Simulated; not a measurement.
PBE against other levels and measurement: zinc-blende CdS (metastable phase)

Programs: an electronic-structure code.

For which of these properties of zinc-blende CdS (metastable phase) does PBE miss the measurement, in which direction and by how much: lattice constant a, cohesive energy, band gap?

PBE is well off the measurement for the lattice constant a (+1.63 %); cohesive energy (-0.31 eV/atom, at least halved by PBEsol, r²SCAN); band gap (-1.33 eV).

| property | PBE | LDA | PBEsol | r²SCAN | reference | PBE less reference |
|---|---|---|---|---|---|---|
| equilibrium lattice constant a (Å) | 5.927 | 5.757 | 5.824 | 5.878 | 5.832* | +1.63 % |
| bulk modulus (GPa) | 53.4 | 68.0 | 61.4 | 60.5 | – | – |
| cohesive energy (eV/atom) | 2.56 | 3.33 | 2.92 | 2.82 | 2.87 | -0.31 eV/atom |
| band gap (eV), at the measured cell, all with SOC | 1.15 (direct) | 0.87 | 1.00 | 1.60 | 2.48 | -1.33 eV |
| zone-centre TO phonon frequency (cm⁻¹) | 216 | 244 | – | 228 | – | – |
| elastic constant C11 (GPa) | 66.6 | 81.7 | 74.4 | 72.8 | – | – |
| elastic constant C44 (GPa) | 25.8 | 27.8 | 26.3 | 25.8 | – | – |
| polycrystal shear modulus (GPa) | 17.5 | 18.6 | 17.6 | 17.1 | – | – |
| formation enthalpy (eV/atom) | -0.658 | -0.634 | -0.636 | -0.807 | – | – |

Where no measured value is used, PBE differs from r²SCAN by -11.7 % in the bulk modulus; from r²SCAN by -5.3 % in the zone-centre TO phonon frequency; from r²SCAN by -8.5 % in the elastic constant C11; from r²SCAN by 0.0 % in the elastic constant C44; from r²SCAN by +2.3 % in the Voigt–Reuss–Hill shear modulus; from r²SCAN by +0.149 eV/atom in the formation enthalpy.

A star marks values at room or unstated temperature without corrections; heat and zero-point motion as a rule enlarge cells and lower moduli and gaps.

Low-temperature values still hold zero-point motion unless their source removed it.

Called good within 0.10 eV/atom for the cohesive energy (and 5 % of it), 0.10 eV for the band gap (and a fifth of it).

Called well off beyond 0.25 eV/atom for the cohesive energy, 0.43 eV for the band gap (bounds picked here from the quality of each reference); against an uncorrected reference the lattice constant a is called beyond 0.5 % where a correction would as a rule widen the miss, else beyond 3 %.

Free atoms are spin-polarised, in the lowest state found; at levels without +SOC their spin–orbit coupling is left out.

Differences are worked out from the printed values.

The references are measured values: lattice constant a room temperature, cohesive energy corrected to a static lattice, band gap low temperature.

Unless a row names a cell, each level is at its own relaxed cell.

Density-functional gaps are differences of (generalised) Kohn–Sham levels.

The program's density-functional and Hartree–Fock values are scalar-relativistic unless marked +SOC, with PAW data made under PBE.

References as tabulated in arXiv:1206.3780; Albrecht et al. (1997), arXiv:cond-mat/9706128.
